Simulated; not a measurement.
**NaC+ (quintet): one geometry, many settings**

Aim: run NaC+ (quintet) at one geometry under a spread of methods and options, and see what each costs and gives.

Program: an electronic-structure code, Gaussian basis. Level of theory: the settings change from run to run. These are calculated values, not measurements.

30 further runs of the same task are left out: 11 for a known fault of the program, 9 that didn't finish, 10 set aside as unsound or not needed. Runs told in other sessions of the task aren't counted.

## 1. What is computed

The geometry is a PBE0/def2-TZVP stationary point (not a proven minimum) of the parent state, kept for this charge and spin.

2 atoms, charge 1, spin multiplicity 5.

Atoms are counted from 1 here; the program's logs count them from 0.

Bond lengths: C1–Na2 2.229 Å.

## 2. CCSD(T) on UHF/def2-SVP

File in.yaml:

```yaml
crystal:
  periodic: [false, false, false]
  atoms:
    - {symbol: C, position_ang: [0.000000, 0.000000, 0.000000]}
    - {symbol: Na, position_ang: [0.000000, 0.000000, 2.228800]}
basis:
  gaussian: {orbitals: def2-SVP}
total_charge: 1
magnetization: {spin_polarized: true, initial_magnetization: 4}
correlation: {method: ccsd_t, electrons: outside_noble_gas}
```

Run with:

```bash
dft run in.yaml --threads 1 --pin off --events-out ev --progress --plain --max-ram 2393MiB
```

Standard output:

```text
Functional definition: HF
  name "HF"
  cite "Fock, Z. Phys. 61, 126 (1930) doi:10.1007/BF01340294"
  parent pbe
  exchange = exact_x
  correlation = 0
279 factors; integrals over basis functions are off by at most 5.1e-4 eV
mean field evaluation 1: about -5419.2237 eV, gradient 6.1e0 eV
mean field evaluation 2: about -5419.2315 eV, gradient 6.1e0 eV
mean field evaluation 4: about -5419.4812 eV, gradient 1.4e-1 eV
mean field evaluation 8: about -5419.4812 eV, gradient 7.8e-7 eV
mean field -5419.48124097 eV, -199.1622621494 hartree, gradient 1.0e-6 eV, S^2 6.000014; 0 other end points of the search recorded, 0 dependent functions left out
6 core orbitals not correlated: weight in the atoms' cores, before any rotation towards them, 0.999 or more for the frozen orbitals, at most 0.001 for the correlated occupied ones
reference -5419.48124097 eV, -199.1622621494 hartree; 4, 0 occupied and 19, 23 virtual orbitals, 279 factors
second order -0.52884667 eV of doubles, -0.00000000 eV of singles
cycle   1  -0.64166637 eV  change   -1.1e-1 eV  update   1.9e-2
cycle   2  -0.67479833 eV  change   -3.3e-2 eV  update   5.3e-3
cycle   3  -0.67425155 eV  change    5.5e-4 eV  update   9.1e-4
cycle   4  -0.67434365 eV  change   -9.2e-5 eV  update   1.2e-4
cycle   5  -0.67431832 eV  change    2.5e-5 eV  update   1.8e-5
cycle   6  -0.67432217 eV  change   -3.8e-6 eV  update   4.6e-6
perturbative correction -0.00272060 eV, -0.0000999802 hartree
Total energy: -5420.15828374 eV, -199.1871430123 hartree
```

It took 0.24 s on 1 thread of Arm Neoverse V1, shared host.

From the report: ⟨S²⟩ of the determinant 6.000 (pure quintet: 6.00); correlation -0.6770 eV; T1 0.003; largest double amplitude 0.03.

## 3. CISD/cc-pVTZ

File in.yaml:

```yaml
crystal:
  periodic: [false, false, false]
  atoms:
    - {symbol: C, position_ang: [0.000000, 0.000000, 0.000000]}
    - {symbol: Na, position_ang: [0.000000, 0.000000, 2.228800]}
basis:
  gaussian: {orbitals: cc-pVTZ, point_charges: [{charge: 1.00, position_ang: [4.236, -0.062, 0.061]}]}
total_charge: 1
magnetization: {spin_polarized: false, initial_magnetization: 4}
correlation: {active_space: {ras: {orbitals: [0, 4, 54], electrons: 4, max_holes: 2, max_particles: 2}, fixed_orbitals: true}}
accuracy: high
```

Launched as before.

Standard output:

```text
Functional definition: HF
  name "HF"
  cite "Fock, Z. Phys. 61, 126 (1930) doi:10.1007/BF01340294"
  parent pbe
  exchange = exact_x
  correlation = 0
853 factors; integrals over basis functions are off by at most 3.6e-9 eV
mean field evaluation 1: about -5419.0241 eV, gradient 6.7e0 eV
mean field evaluation 2: about -5419.0333 eV, gradient 6.7e0 eV
mean field evaluation 4: about -5419.2232 eV, gradient 1.2e0 eV
mean field evaluation 8: about -5419.2493 eV, gradient 1.9e-4 eV
mean field -5419.24932619 eV, -199.1537394382 hartree, gradient 1.9e-8 eV, S^2 6.000000; 0 other end points of the search recorded, 0 dependent functions left out
reference -5419.24932619 eV, -199.1537394382 hartree; 10, 6 occupied and 54, 58 virtual orbitals, 853 factors
state -5420.15475029 eV, -199.1870131602 hartree
Total energy: -5420.15475029 eV, -199.1870131602 hartree
```

Wall time 1.3 s (1 thread of Arm Neoverse V1, shared host).

From the report: 8,803 determinants.

## 4. CASCI(4,5)/6-31++G**

File in.yaml:

```yaml
crystal:
  periodic: [false, false, false]
  atoms:
    - {symbol: C, position_ang: [0.000000, 0.000000, 0.000000]}
    - {symbol: Na, position_ang: [0.000000, 0.000000, 2.228800]}
basis:
  gaussian: {orbitals: "6-31++G**"}
total_charge: 1
magnetization: {spin_polarized: false, initial_magnetization: 4}
correlation: {active_space: {window: {electrons: 4, orbitals: 5}, fixed_orbitals: true}}
accuracy: high
```

Same command.

Standard output:

```text
Functional definition: HF
  name "HF"
  cite "Fock, Z. Phys. 61, 126 (1930) doi:10.1007/BF01340294"
  parent pbe
  exchange = exact_x
  correlation = 0
694 factors; integrals over basis functions are off by at most 2.9e-9 eV
mean field evaluation 1: about -5421.3189 eV, gradient 6.2e0 eV
mean field evaluation 2: about -5421.3367 eV, gradient 6.2e0 eV
mean field evaluation 4: about -5421.4886 eV, gradient 1.4e0 eV
mean field evaluation 8: about -5421.5269 eV, gradient 1.3e-4 eV
mean field -5421.52689598 eV, -199.2374385843 hartree, gradient 1.5e-8 eV, S^2 6.000000; 0 other end points of the search recorded, 0 dependent functions left out
reference -5421.52689598 eV, -199.2374385843 hartree; 10, 6 occupied and 32, 36 virtual orbitals, 694 factors
state -5421.52689598 eV, -199.2374385843 hartree
Total energy: -5421.52689598 eV, -199.2374385843 hartree
```

Wall time 0.36 s (1 thread of Arm Neoverse V1, shared host).

From the report: 3 determinants; active occupations 1.00, 1.00, 1.00, 1.00, 0.00. With so small a space the active step adds no correlation: the energy is the mean field's.

## 5. CCSD on UHF/def2-SVPD

File in.yaml:

```yaml
crystal:
  periodic: [false, false, false]
  atoms:
    - {symbol: C, position_ang: [0.000000, 0.000000, 0.000000]}
    - {symbol: Na, position_ang: [0.000000, 0.000000, 2.228800]}
basis:
  gaussian: {orbitals: def2-SVPD}
total_charge: 1
magnetization: {spin_polarized: true, initial_magnetization: 4}
correlation: {method: ccsd, electrons: outside_noble_gas, diis_vectors: 2}
scf: {lower_state_search: off}
output: {forces: true}
```

Launched as before.

Standard output:

```text
Functional definition: HF
  name "HF"
  cite "Fock, Z. Phys. 61, 126 (1930) doi:10.1007/BF01340294"
  parent pbe
  exchange = exact_x
  correlation = 0
these checks for a lower state are left out or cut short: starts, cluster_reference, orbital_swaps, neighbouring_geometries, increment
361 factors; integrals over basis functions are off by at most 6.3e-4 eV
mean field evaluation 1: about -5419.2624 eV, gradient 6.5e0 eV
mean field evaluation 2: about -5419.2992 eV, gradient 6.4e0 eV
mean field evaluation 4: about -5419.5662 eV, gradient 1.6e-1 eV
mean field evaluation 8: about -5419.5669 eV, gradient 5.7e-7 eV
mean field -5419.56693787 eV, -199.1654114524 hartree, gradient 3.7e-6 eV, S^2 6.000015; 0 other end points of the search recorded, 0 dependent functions left out
6 core orbitals not correlated: weight in the atoms' cores, before any rotation towards them, 0.999 or more for the frozen orbitals, at most 0.001 for the correlated occupied ones
reference -5419.56693787 eV, -199.1654114524 hartree; 4, 0 occupied and 28, 32 virtual orbitals, 361 factors
second order -0.56080809 eV of doubles, -0.00000000 eV of singles
cycle   1  -0.68114902 eV  change   -1.2e-1 eV  update   2.0e-2
cycle   2  -0.71692882 eV  change   -3.6e-2 eV  update   5.7e-3
cycle   3  -0.71639120 eV  change    5.4e-4 eV  update   1.0e-3
cycle   4  -0.71641024 eV  change   -1.9e-5 eV  update   1.2e-4
cycle   5  -0.71642543 eV  change   -1.5e-5 eV  update   4.1e-5
cycle   6  -0.71642644 eV  change   -1.0e-6 eV  update   6.5e-6
cycle   7  -0.71642727 eV  change   -8.3e-7 eV  update   2.1e-6
the calculation of the forces begins
Total energy: -5420.28336514 eV, -199.1917396689 hartree
Atom 0 at     0.000000     0.000000     0.000000 Å, force    -0.000000    -0.000000    -1.605886 eV/Å
Atom 1 at     0.000000     0.000000     2.228800 Å, force     0.000000     0.000000     1.605886 eV/Å
Dipole moment:    -0.000000    -0.000000     0.646325 e Å
Checks for a lower state left out: starts, cluster_reference, orbital_swaps, neighbouring_geometries, increment
```

It took 0.57 s on 1 thread of Arm Neoverse V1, shared host.

From the report: ⟨S²⟩ of the determinant 6.000 (pure quintet: 6.00); correlation -0.7164 eV; T1 0.004; largest double amplitude 0.03.

## 6. NEVPT2(4,5)/def2-SVPD

File in.yaml:

```yaml
crystal:
  periodic: [false, false, false]
  atoms:
    - {symbol: C, position_ang: [0.000000, 0.000000, 0.000000]}
    - {symbol: Na, position_ang: [0.000000, 0.000000, 2.228800]}
basis:
  gaussian: {orbitals: def2-SVPD}
total_charge: 1
magnetization: {spin_polarized: false, initial_magnetization: 4}
hamiltonian: {pseudopotentials: {relativity: scalar}}
correlation: {method: sc_nevpt2, electrons: outside_noble_gas, active_space: {window: {electrons: 4, orbitals: 5}, states: [{multiplicity: 5, weights: [1, 0.5, 1]}], root: 2}}
scf: {lower_state_search: off}
```

Same command.

Standard output:

```text
Functional definition: HF
  name "HF"
  cite "Fock, Z. Phys. 61, 126 (1930) doi:10.1007/BF01340294"
  parent pbe
  exchange = exact_x
  correlation = 0
these checks for a lower state are left out or cut short: stability, starts, cluster_reference, orbital_swaps, neighbouring_geometries, increment
618 factors; integrals over basis functions are off by at most 1.5e-7 eV
mean field evaluation 1: about -5425.0215 eV, gradient 4.8e0 eV
mean field evaluation 2: about -5425.0302 eV, gradient 4.8e0 eV
mean field evaluation 4: about -5425.1543 eV, gradient 9.7e-1 eV
mean field evaluation 8: about -5425.1729 eV, gradient 7.1e-3 eV
mean field -5425.17285592 eV, -199.3714251410 hartree, gradient 5.6e-7 eV, S^2 6.000000; 0 other end points of the search recorded, 0 dependent functions left out
reference -5425.17285592 eV, -199.3714251410 hartree; 10, 6 occupied and 28, 32 virtual orbitals, 618 factors
state -5424.85161358 eV, -199.3596197025 hartree
state -5416.13020857 eV, -199.0391139800 hartree
state -5416.13020857 eV, -199.0391139800 hartree
state -5424.85161358 eV, -199.3596197025 hartree; corrected -5425.56569647 eV, -199.3858617649 hartree
state -5416.13020857 eV, -199.0391139800 hartree; corrected -5416.58270926 eV, -199.0557430735 hartree
state -5416.13020857 eV, -199.0391139800 hartree; corrected -5416.58270926 eV, -199.0557430735 hartree
an earlier search ended where averaged states of different weights were degenerate, so these states were given the mean of their weights and the orbitals were optimised with it
Total energy: -5416.58270926 eV, -199.0557430735 hartree
Relativity: scalar
Checks for a lower state left out: stability, starts, cluster_reference, orbital_swaps, neighbouring_geometries, increment
```

Wall time 0.78 s (1 thread of Arm Neoverse V1, shared host).

From the report: 3 determinants; active occupations (of the averaged states) 1.00, 1.00, 0.70, 0.70, 0.60.

## 7. CCSDT(Q)/B on ROHF/def2-SVPD

File in.yaml:

```yaml
crystal:
  periodic: [false, false, false]
  atoms:
    - {symbol: C, position_ang: [0.000000, 0.000000, 0.000000]}
    - {symbol: Na, position_ang: [0.000000, 0.000000, 2.228800]}
basis:
  gaussian: {orbitals: def2-SVPD}
total_charge: 1
magnetization: {spin_polarized: false, initial_magnetization: 4}
correlation: {method: ccsdt_q_b, electrons: outside_noble_gas}
output: {forces: true}
```

Launched as before.

Standard output:

```text
Functional definition: HF
  name "HF"
  cite "Fock, Z. Phys. 61, 126 (1930) doi:10.1007/BF01340294"
  parent pbe
  exchange = exact_x
  correlation = 0
618 factors; integrals over basis functions are off by at most 1.5e-7 eV
mean field evaluation 1: about -5419.4146 eV, gradient 4.8e0 eV
mean field evaluation 2: about -5419.4233 eV, gradient 4.8e0 eV
mean field evaluation 4: about -5419.5477 eV, gradient 9.6e-1 eV
mean field evaluation 8: about -5419.5661 eV, gradient 7.1e-3 eV
mean field evaluation 16: about -5419.5546 eV, gradient 3.3e-1 eV
mean field -5419.56607551 eV, -199.1653797611 hartree, gradient 5.6e-7 eV, S^2 6.000000; 0 other end points of the search recorded, 0 dependent functions left out
6 core orbitals not correlated: weight in the atoms' cores, before any rotation towards them, 0.999 or more for the frozen orbitals, at most 0.001 for the correlated occupied ones
reference -5419.56607551 eV, -199.1653797611 hartree; 4, 0 occupied and 28, 32 virtual orbitals, 618 factors
second order -0.56075826 eV of doubles, -0.00000024 eV of singles
cycle   1  -0.68109495 eV  change   -1.2e-1 eV  update   2.1e-2
cycle   2  -0.72103495 eV  change   -4.0e-2 eV  update   6.4e-3
cycle   3  -0.72157199 eV  change   -5.4e-4 eV  update   1.1e-3
cycle   4  -0.72151831 eV  change    5.4e-5 eV  update   1.6e-4
cycle   5  -0.72148616 eV  change    3.2e-5 eV  update   5.2e-5
cycle   6  -0.72148550 eV  change    6.6e-7 eV  update   1.1e-5
cycle   7  -0.72148637 eV  change   -8.7e-7 eV  update   4.0e-6
cycle   8  -0.72148621 eV  change    1.6e-7 eV  update   1.2e-6
cycle   9  -0.72148616 eV  change    5.0e-8 eV  update   4.6e-7
perturbative correction -0.00003114 eV, -0.0000011443 hartree
the calculation of the forces begins
Total energy: -5420.28759280 eV, -199.1918950327 hartree
Atom 0 at     0.000000     0.000000     0.000000 Å, force    -0.000000    -0.000000    -1.608443 eV/Å
Atom 1 at     0.000000     0.000000     2.228800 Å, force     0.000000     0.000000     1.608443 eV/Å
Dipole moment:     0.000000    -0.000000     0.646064 e Å
```

It took 7.5 s on 1 thread of Arm Neoverse V1, shared host.

From the report: correlation -0.7215 eV; T1 0.004; largest double amplitude 0.03.

## 8. All runs side by side

| level | correlated | functions | energy (eV) | time |
| --- | --- | --- | --- | --- |
| CCSD(T) on UHF/def2-SVP | outside noble gas | 29 | -5420.1583 | 0.24 s |
| CISD/cc-pVTZ (beside a point charge) | outside noble gas | 64 | -5420.1548 | 1.3 s |
| CASCI(4,5)/6-31++G** |  | 42 | -5421.5269 | 0.36 s |
| CCSD on UHF/def2-SVPD | outside noble gas | 38 | -5420.2834 | 0.57 s |
| NEVPT2(4,5)/def2-SVPD (excited root 2 of an average, relativity set) | outside noble gas | 38 | -5416.5827 | 0.78 s |
| CCSDT(Q)/B on ROHF/def2-SVPD | outside noble gas | 38 | -5420.2876 | 7.5 s |

## 9. Summary of results

```
quantity                                value
    runs                                    6
quickest      CCSD(T) on UHF/def2-SVP, 0.24 s
 slowest  CCSDT(Q)/B on ROHF/def2-SVPD, 7.5 s
```

**Reading.** Total energies in different bases, with other cores or another treatment of relativity can't be set against each other. CCSDT(Q)/B on ROHF/def2-SVPD took 31 times as long as CCSD(T) on UHF/def2-SVP; the jobs differ in more than the method.
